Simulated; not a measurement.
Relaxed-ion elastic tensor of InSb (zinc blende, space group No. 216) in GPa (Voigt order), PBEsol (plane waves, PAW); density 5.67 g/cm³, 34.63 Å³ per atom.

```
      1     2     3     4     5     6
-  ----  ----  ----  ----  ----  ----
1  61.2  33.5  33.5   0.0   0.0   0.0
2  33.5  61.2  33.5   0.0   0.0   0.0
3  33.5  33.5  61.2   0.0   0.0   0.0
4   0.0   0.0   0.0  27.2   0.0   0.0
5   0.0   0.0   0.0   0.0  27.2   0.0
6   0.0   0.0   0.0   0.0   0.0  27.2
```

Task: Is the crystal mechanically stable?

Result: Yes: the smallest eigenvalue of C is 27.2 GPa.

Task: Work out the Voigt, Reuss and Hill averages.

Result: K_V = 42.7, K_R = 42.7, K_H = 42.7; G_V = 21.9, G_R = 19.6, G_H = 20.7 GPa.

Task: Give Young's modulus, Poisson's ratio, Pugh's ratio and the universal anisotropy index.

Result: E = 9KG/(3K + G) = 53.6 GPa; ν = 0.29; K/G = 2.06 (ductile by the Pugh limit of 1.75); A_U = 5G_V/G_R + K_V/K_R − 6 = 0.57.

Task: Estimate the sound speeds and the Debye temperature.

Result: v_l = √((K + 4G/3)/ρ) = 3520 m/s, v_t = √(G/ρ) = 1910 m/s, mean 2130 m/s; Θ = (h/k)(3n/4πV)^(1/3) v_m = 195 K.

Task: Give the Zener ratio and Young's modulus along [100], [110] and [111].

Result: A = 2C44/(C11 − C12) = 1.97; 1/E = S11 − 2(S11 − S12 − S44/2)Γ with Γ = 0, 1/4, 1/3 gives 37.5, 56.2, 67.4 GPa.

Space group F-43m (zinc blende). The PBEsol relaxation kept the symmetry of its start. The measured gap is 0.26 eV (E0, Γ; static lattice; as given in arXiv:2302.06325), which this level misses. As this level gives no gap, shear constants depend on the k-mesh and smearing (Fermi–Dirac, 0.1 eV here). Scalar-relativistic: spin–orbit coupling is off unless named, which matters more the heavier the elements.

Potentials: the later of the program's two PAW sets.
